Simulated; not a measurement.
**CH₃B (triplet): one geometry, many settings at a displaced geometry (v2)**

Aim: run CH₃B (triplet) at one geometry under a spread of methods and options, and see what each costs and gives.

The runs use an electronic-structure code, Gaussian basis; the settings change from run to run.

20 further runs of the same task are left out: 7 that didn't finish, 13 set aside as unsound or not needed.

## 1. The geometry

The geometry is a PBE0/def2-TZVP stationary point (not a proven minimum) with its atoms shifted at random (size 0.100 Å).

5 atoms, charge 0, spin multiplicity 3.

Atoms are counted from 1 here; the program's logs count them from 0.

Bond lengths: B1–C2 1.493 Å, B1–H3 1.185 Å, B1–H4 1.273 Å, C2–H5 1.121 Å. Angles: C2–B1–H3 119.3°, C2–B1–H4 119.6°, H3–B1–H4 120.0°, B1–C2–H5 150.8°.

## 2. CCSD/cc-pVDZ

Contents of in.yaml:

```yaml
crystal:
  periodic: [false, false, false]
  atoms:
    - {symbol: B, position_ang: [0.084481, 0.054338, 0.736588]}
    - {symbol: C, position_ang: [-0.080393, -0.089129, -0.740590]}
    - {symbol: H, position_ang: [-0.003773, 1.128830, 1.227613]}
    - {symbol: H, position_ang: [0.079336, -0.984025, 1.473584]}
    - {symbol: H, position_ang: [-0.023723, 0.334437, -1.776787]}
basis:
  gaussian: {orbitals: cc-pVDZ, fitting: {mean_field: def2-universal-jkfit}}
magnetization: {spin_polarized: false, initial_magnetization: 2}
hamiltonian: {xc: {name: r2SCAN}}
correlation: {method: ccsd, electrons: all}
scf: {lower_state_search: off}
```

On the command line:

```console
> dft run in.yaml --threads 1 --pin off --events-out ev --progress --plain --max-ram 2393MiB
```

Output, cut to the lines that bear on the results:

```text
Functional definition: r2SCAN
  name "r2SCAN"
  cite "Furness, Kaplan, Ning, Perdew & Sun, J. Phys. Chem. Lett. 11, 8208 (2020) doi:10.1021/acs.jpclett.0c02405"
  cite "Furness, Kaplan, Ning, Perdew & Sun, J. Phys. Chem. Lett. 11, 9248 (2020) doi:10.1021/acs.jpclett.0c03077"
  parent r2scan
[...]
204 factors; integrals over basis functions are off by at most 3.1e-1 eV
[...]
mean field -1756.72072220 eV, -64.5582957927 hartree, gradient 6.6e-6 eV, S^2 2.000000; 0 other end points of the search recorded, 0 dependent functions left out
reference -1746.26477598 eV, -64.1740468565 hartree; 8, 6 occupied and 35, 37 virtual orbitals, 204 factors
second order -5.01675943 eV of doubles, -0.28772257 eV of singles
cycle   1  -5.89824829 eV  change   -5.9e-1 eV  update   5.3e-2
[...]
cycle  10  -6.12121538 eV  change   -3.6e-6 eV  update   1.3e-5
Total energy: -1752.38599136 eV, -64.3989973727 hartree
Checks for a lower state left out: stability, starts, cluster_reference, orbital_swaps, neighbouring_geometries, increment
```

Wall time 1.9 s (1 thread of Arm Neoverse V1, shared host).

From the report: correlation -6.1212 eV; T1 0.019; largest double amplitude 0.03. The orbitals are Kohn-Sham ones, so correlation energy and T1 don't compare with those on Hartree-Fock orbitals.

## 3. BCCD(T) on ROHF/cc-pVDZ

Changes to in.yaml since step 2:

```diff
@@ -9,6 +9,6 @@
 basis:
-  gaussian: {orbitals: cc-pVDZ, fitting: {mean_field: def2-universal-jkfit}}
+  gaussian: {orbitals: cc-pVDZ}
 magnetization: {spin_polarized: false, initial_magnetization: 2}
-hamiltonian: {xc: {name: r2SCAN}}
-correlation: {method: ccsd, electrons: all}
+correlation: {method: bccd_t, electrons: outside_noble_gas}
 scf: {lower_state_search: off}
+output: {forces: true}
```

The command is unchanged.

Output, cut to the lines that bear on the results:

```text
Functional definition: HF
  name "HF"
  cite "Fock, Z. Phys. 61, 126 (1930) doi:10.1007/BF01340294"
  parent pbe
[...]
394 factors; integrals over basis functions are off by at most 7.2e-4 eV
[...]
mean field -1746.55680863 eV, -64.1847788584 hartree, gradient 2.5e-6 eV, S^2 2.000000; 0 other end points of the search recorded, 0 dependent functions left out
2 core orbitals not correlated: weight in the atoms' cores, before any rotation towards them, 1.000 or more for the frozen orbitals, at most 0.000 for the correlated occupied ones
reference -1746.55680863 eV, -64.1847788584 hartree; 6, 4 occupied and 35, 37 virtual orbitals, 394 factors
second order -4.67024468 eV of doubles, -0.09285933 eV of singles
cycle   1  -5.50366730 eV  change   -7.4e-1 eV  update   5.9e-2
[...]
cycle  13  -5.73707823 eV  change    3.1e-6 eV  update   1.8e-6
perturbative correction -0.13288837 eV, -0.0048835574 hartree
[...]
Total energy: -1752.42677522 eV, -64.4004961519 hartree
Atom 0 at     0.084481     0.054338     0.736588 Å, force    -0.705184    -1.389142     1.341842 eV/Å
Atom 1 at    -0.080393    -0.089129    -0.740590 Å, force     0.384894    -0.151027    -1.933542 eV/Å
Atom 2 at    -0.003773     1.128830     1.227613 Å, force     0.286790     0.678077     0.433319 eV/Å
Atom 3 at     0.079336    -0.984025     1.473584 Å, force     0.216518     1.019516    -0.694546 eV/Å
Atom 4 at    -0.023723     0.334437    -1.776787 Å, force    -0.183018    -0.157424     0.852928 eV/Å
Dipole moment:     0.026642     0.090764    -0.211435 e Å
Checks for a lower state left out: starts, cluster_reference, orbital_swaps, neighbouring_geometries, increment
```

It took 3.9 s on 1 thread of Arm Neoverse V1, shared host.

From the report: correlation -5.8700 eV; largest double amplitude 0.03.

## 4. CCSD(T)/cc-pVDZ

Changes to in.yaml since step 3:

```diff
@@ -11,4 +11,4 @@
 magnetization: {spin_polarized: false, initial_magnetization: 2}
-correlation: {method: bccd_t, electrons: outside_noble_gas}
-scf: {lower_state_search: off}
+hamiltonian: {xc: {name: r2SCAN}}
+correlation: {method: ccsd_t, electrons: outside_noble_gas}
 output: {forces: true}
```

The command is unchanged.

Output, cut to the lines that bear on the results:

```text
Functional definition: r2SCAN
  name "r2SCAN"
  cite "Furness, Kaplan, Ning, Perdew & Sun, J. Phys. Chem. Lett. 11, 8208 (2020) doi:10.1021/acs.jpclett.0c02405"
  cite "Furness, Kaplan, Ning, Perdew & Sun, J. Phys. Chem. Lett. 11, 9248 (2020) doi:10.1021/acs.jpclett.0c03077"
  parent r2scan
[...]
394 factors; integrals over basis functions are off by at most 7.2e-4 eV
[...]
mean field -1756.71964150 eV, -64.5582560777 hartree, gradient 2.2e-6 eV, S^2 2.000000; 0 other end points of the search recorded, 0 dependent functions left out
2 core orbitals not correlated: weight in the atoms' cores, before any rotation towards them, 1.000 or more for the frozen orbitals, at most 0.000 for the correlated occupied ones
reference -1746.26461590 eV, -64.1740409737 hartree; 6, 4 occupied and 35, 37 virtual orbitals, 394 factors
second order -4.91006792 eV of doubles, -0.26294993 eV of singles
cycle   1  -5.77358455 eV  change   -6.0e-1 eV  update   5.3e-2
[...]
cycle  12  -5.99692781 eV  change    1.6e-6 eV  update   2.1e-6
perturbative correction -0.14112047 eV, -0.0051860818 hartree
[...]
Total energy: -1752.40266419 eV, -64.3996100877 hartree
Atom 0 at     0.084481     0.054338     0.736588 Å, force    -0.704014    -1.388387     1.343788 eV/Å
Atom 1 at    -0.080393    -0.089129    -0.740590 Å, force     0.383760    -0.153799    -1.934022 eV/Å
Atom 2 at    -0.003773     1.128830     1.227613 Å, force     0.286478     0.680005     0.434238 eV/Å
Atom 3 at     0.079336    -0.984025     1.473584 Å, force     0.216393     1.017499    -0.692934 eV/Å
Atom 4 at    -0.023723     0.334437    -1.776787 Å, force    -0.182618    -0.155318     0.848929 eV/Å
Dipole moment:     0.026648     0.090731    -0.211217 e Å
```

Wall time 6.5 s (1 thread of Arm Neoverse V1, shared host).

From the report: correlation -6.1380 eV; T1 0.022; largest double amplitude 0.03. The orbitals are Kohn-Sham ones, so correlation energy and T1 don't compare with those on Hartree-Fock orbitals.

## 5. MRCISD+Q(relaxed)(4,7)/6-31G

Changes to in.yaml since step 4:

```diff
@@ -9,6 +9,5 @@
 basis:
-  gaussian: {orbitals: cc-pVDZ}
+  gaussian: {orbitals: 6-31G}
 magnetization: {spin_polarized: false, initial_magnetization: 2}
-hamiltonian: {xc: {name: r2SCAN}}
-correlation: {method: ccsd_t, electrons: outside_noble_gas}
-output: {forces: true}
+hamiltonian: {pseudopotentials: {relativity: none}}
+correlation: {method: fic_mrcisd_q_relaxed, electrons: all, active_space: {window: {electrons: 4, orbitals: 7}, states: [{multiplicity: 3, weights: [0.5, 1]}]}}
```

Launched as before.

Output:

```text
Functional definition: HF
  name "HF"
  cite "Fock, Z. Phys. 61, 126 (1930) doi:10.1007/BF01340294"
  parent pbe
  exchange = exact_x
  correlation = 0
558 factors; integrals over basis functions are off by at most 1.7e-7 eV
mean field evaluation 1: about -1744.6317 eV, gradient 1.2e1 eV
mean field evaluation 2: about -1744.6317 eV, gradient 1.2e1 eV
mean field evaluation 4: about -1745.8237 eV, gradient 1.1e0 eV
mean field evaluation 8: about -1745.8345 eV, gradient 3.2e-2 eV
mean field -1745.83448507 eV, -64.1582339571 hartree, gradient 1.1e-6 eV, S^2 2.000000; 0 other end points of the search recorded, 0 dependent functions left out
reference -1745.83448507 eV, -64.1582339571 hartree; 8, 6 occupied and 16, 18 virtual orbitals, 558 factors
state -1746.25349917 eV, -64.1736324414 hartree
state -1741.90694643 eV, -64.0138995745 hartree
contracted CI cycle   1: correlation -0.00000000 eV, -0.0000000000 hartree, residual 1.41e1 eV
contracted CI cycle   2: correlation -2.97096358 eV, -0.1091808977 hartree, residual 2.84e0 eV
contracted CI cycle   3: correlation -3.11503134 eV, -0.1144752905 hartree, residual 1.01e0 eV
contracted CI cycle   4: correlation -3.13293820 eV, -0.1151333552 hartree, residual 3.58e-1 eV
contracted CI cycle   5: correlation -3.13527290 eV, -0.1152191539 hartree, residual 1.33e-1 eV
contracted CI cycle   6: correlation -3.13558798 eV, -0.1152307331 hartree, residual 5.16e-2 eV
contracted CI cycle   7: correlation -3.13564231 eV, -0.1152327294 hartree, residual 2.00e-2 eV
contracted CI cycle   8: correlation -3.13565010 eV, -0.1152330158 hartree, residual 8.24e-3 eV
contracted CI cycle   9: correlation -3.13565134 eV, -0.1152330613 hartree, residual 3.25e-3 eV
contracted CI cycle  10: correlation -3.13565153 eV, -0.1152330683 hartree, residual 1.32e-3 eV
state -1746.25349917 eV, -64.1736324414 hartree; corrected -1749.59264892 eV, -64.2963439312 hartree
contracted CI cycle   1: correlation -0.00000000 eV, -0.0000000000 hartree, residual 1.43e1 eV
contracted CI cycle   2: correlation -3.20109512 eV, -0.1176380761 hartree, residual 2.97e0 eV
contracted CI cycle   3: correlation -3.37769327 eV, -0.1241279381 hartree, residual 1.20e0 eV
contracted CI cycle   4: correlation -3.40756088 eV, -0.1252255527 hartree, residual 5.45e-1 eV
contracted CI cycle   5: correlation -3.41439827 eV, -0.1254768222 hartree, residual 2.65e-1 eV
contracted CI cycle   6: correlation -3.41657037 eV, -0.1255566454 hartree, residual 1.70e-1 eV
contracted CI cycle   7: correlation -3.40938832 eV, -0.1252927096 hartree, residual 1.28e0 eV
contracted CI cycle   8: correlation -3.41615804 eV, -0.1255414926 hartree, residual 1.21e-1 eV
contracted CI cycle   9: correlation -3.41645758 eV, -0.1255525004 hartree, residual 6.77e-2 eV
contracted CI cycle  10: correlation -3.41655987 eV, -0.1255562593 hartree, residual 3.44e-2 eV
contracted CI cycle  11: correlation -3.41659469 eV, -0.1255575388 hartree, residual 2.00e-2 eV
contracted CI cycle  12: correlation -3.41660809 eV, -0.1255580316 hartree, residual 1.35e-2 eV
contracted CI cycle  13: correlation -3.41661359 eV, -0.1255582334 hartree, residual 8.99e-3 eV
contracted CI cycle  14: correlation -3.41662059 eV, -0.1255584909 hartree, residual 2.37e-2 eV
contracted CI cycle  15: correlation -3.41661296 eV, -0.1255582103 hartree, residual 8.24e-3 eV
contracted CI cycle  16: correlation -3.41661433 eV, -0.1255582609 hartree, residual 3.40e-3 eV
contracted CI cycle  17: correlation -3.41661458 eV, -0.1255582700 hartree, residual 1.58e-3 eV
contracted CI cycle  18: correlation -3.41661463 eV, -0.1255582718 hartree, residual 9.37e-4 eV
state -1741.90694643 eV, -64.0138995745 hartree; corrected -1745.61707031 eV, -64.1502441123 hartree
state -1746.26140758 eV, -64.1739230699 hartree
state -1741.46077112 eV, -63.9975029341 hartree
contracted CI cycle   1: correlation 0.00000000 eV, 0.0000000000 hartree, residual 1.39e1 eV
contracted CI cycle   2: correlation -2.92655397 eV, -0.1075488749 hartree, residual 3.16e0 eV
contracted CI cycle   3: correlation -3.10086371 eV, -0.1139546397 hartree, residual 1.13e0 eV
contracted CI cycle   4: correlation -3.12415854 eV, -0.1148107088 hartree, residual 4.59e-1 eV
contracted CI cycle   5: correlation -3.12813585 eV, -0.1149568723 hartree, residual 1.75e-1 eV
contracted CI cycle   6: correlation -3.12874056 eV, -0.1149790949 hartree, residual 6.13e-2 eV
contracted CI cycle   7: correlation -3.12881337 eV, -0.1149817704 hartree, residual 2.17e-2 eV
contracted CI cycle   8: correlation -3.12882249 eV, -0.1149821057 hartree, residual 7.92e-3 eV
contracted CI cycle   9: correlation -3.12882378 eV, -0.1149821533 hartree, residual 2.98e-3 eV
contracted CI cycle  10: correlation -3.12882398 eV, -0.1149821606 hartree, residual 1.24e-3 eV
state -1746.26140758 eV, -64.1739230699 hartree; corrected -1749.60389647 eV, -64.2967572710 hartree
contracted CI cycle   1: correlation 0.00000000 eV, 0.0000000000 hartree, residual 1.36e1 eV
contracted CI cycle   2: correlation -3.02182084 eV, -0.1110498676 hartree, residual 3.14e0 eV
contracted CI cycle   3: correlation -3.23828117 eV, -0.1190046379 hartree, residual 1.26e0 eV
contracted CI cycle   4: correlation -3.27963688 eV, -0.1205244321 hartree, residual 6.21e-1 eV
contracted CI cycle   5: correlation -3.20910710 eV, -0.1179325108 hartree, residual 4.99e0 eV
contracted CI cycle   6: correlation -3.28000204 eV, -0.1205378518 hartree, residual 5.05e-1 eV
contracted CI cycle   7: correlation -3.28642677 eV, -0.1207739561 hartree, residual 2.85e-1 eV
contracted CI cycle   8: correlation -3.28914539 eV, -0.1208738635 hartree, residual 2.31e-1 eV
contracted CI cycle   9: correlation -3.28749583 eV, -0.1208132435 hartree, residual 2.91e-1 eV
contracted CI cycle  10: correlation -3.28847294 eV, -0.1208491516 hartree, residual 1.29e-1 eV
contracted CI cycle  11: correlation -3.28892188 eV, -0.1208656498 hartree, residual 8.17e-2 eV
contracted CI cycle  12: correlation -3.28963592 eV, -0.1208918903 hartree, residual 2.89e-1 eV
contracted CI cycle  13: correlation -3.28901777 eV, -0.1208691738 hartree, residual 7.24e-2 eV
contracted CI cycle  14: correlation -3.28910597 eV, -0.1208724149 hartree, residual 4.39e-2 eV
contracted CI cycle  15: correlation -3.28914279 eV, -0.1208737680 hartree, residual 2.32e-2 eV
contracted CI cycle  16: correlation -3.28909911 eV, -0.1208721630 hartree, residual 8.75e-2 eV
contracted CI cycle  17: correlation -3.28914682 eV, -0.1208739163 hartree, residual 1.41e-2 eV
contracted CI cycle  18: correlation -3.28915007 eV, -0.1208740357 hartree, residual 8.88e-3 eV
contracted CI cycle  19: correlation -3.28915189 eV, -0.1208741025 hartree, residual 6.31e-3 eV
contracted CI cycle  20: correlation -3.28915067 eV, -0.1208740576 hartree, residual 6.59e-3 eV
contracted CI cycle  21: correlation -3.28915146 eV, -0.1208740866 hartree, residual 2.84e-3 eV
contracted CI cycle  22: correlation -3.28915166 eV, -0.1208740939 hartree, residual 2.62e-3 eV
contracted CI cycle  23: correlation -3.28915258 eV, -0.1208741277 hartree, residual 1.28e-2 eV
contracted CI cycle  24: correlation -3.28915168 eV, -0.1208740949 hartree, residual 1.71e-3 eV
contracted CI cycle  25: correlation -3.28915177 eV, -0.1208740981 hartree, residual 1.13e-3 eV
contracted CI cycle  26: correlation -3.28915181 eV, -0.1208740995 hartree, residual 1.40e-3 eV
contracted CI cycle  27: correlation -3.28915176 eV, -0.1208740976 hartree, residual 1.65e-3 eV
contracted CI cycle  28: correlation -3.28915181 eV, -0.1208740994 hartree, residual 6.69e-4 eV
contracted CI cycle  29: correlation -3.28915182 eV, -0.1208740998 hartree, residual 3.42e-4 eV
contracted CI cycle  30: correlation -3.28915182 eV, -0.1208741000 hartree, residual 8.43e-4 eV
contracted CI cycle  31: correlation -3.28915182 eV, -0.1208740998 hartree, residual 2.85e-4 eV
state -1741.46077112 eV, -63.9975029341 hartree; corrected -1745.13221599 eV, -64.1324260445 hartree
state -1746.25349917 eV, -64.1736324414 hartree; corrected -1749.59264892 eV, -64.2963439312 hartree
state -1741.90694643 eV, -64.0138995745 hartree; corrected -1745.61707031 eV, -64.1502441123 hartree
Total energy: -1746.94226318 eV, -64.1989440519 hartree
```

It took 8 s on 1 thread of Arm Neoverse V1, shared host.

From the report: 441 determinants; active occupations (of the averaged states) 1.54, 1.33, 0.99, 0.12, 0.01, 0.00, 0.00.

(Continued in part 2 of 2.)
